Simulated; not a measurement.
With PBEsol in a plane-wave PAW code, MgSe in the rock salt structure (Fm-3m) relaxes to a = 5.450 Å. Mg has 6 nearest neighbours from 2.72 Å (octahedral); Se has 6 nearest neighbours from 2.72 Å (octahedral). Its formation energy from the elements is -1.26 eV/atom, with no fitted shifts.

It is gapped at this level: 1.78 eV (indirect). The valence maximum lies at Γ and the conduction minimum at X (3 equivalent valleys). The screened hybrid HSE06 puts the gap at 2.68 eV. The electron mass is 0.23, 0.23, 0.49 mₑ (principal values).

The bulk modulus is 64.7 GPa.

Measured, for comparison: a (Å) 5.460 [room temperature; as given in M J Lucero, T M Henderson, G E Scuseria, Journal of Physics Condensed Matter (2012), arXiv:1111.4515] against 5.450; ΔH_f (eV/atom) -1.52 [room temperature; 298 K; as given in Yubo Zhang, Daniil A. Kitchaev, Julia Yang et al., npj Computational Materials (2018), doi:10.1038/s41524-018-0065-z] against -1.26. The calculation is for a static lattice.

The cell was relaxed with PBEsol under the symmetry of its start. The volume moved by -30 % from the start of the relaxation. The references are the lowest solids computed at this level, not always the standard phases. Spin–orbit coupling is left out wherever it is not named.

Potentials: the later of the program's two PAW sets.
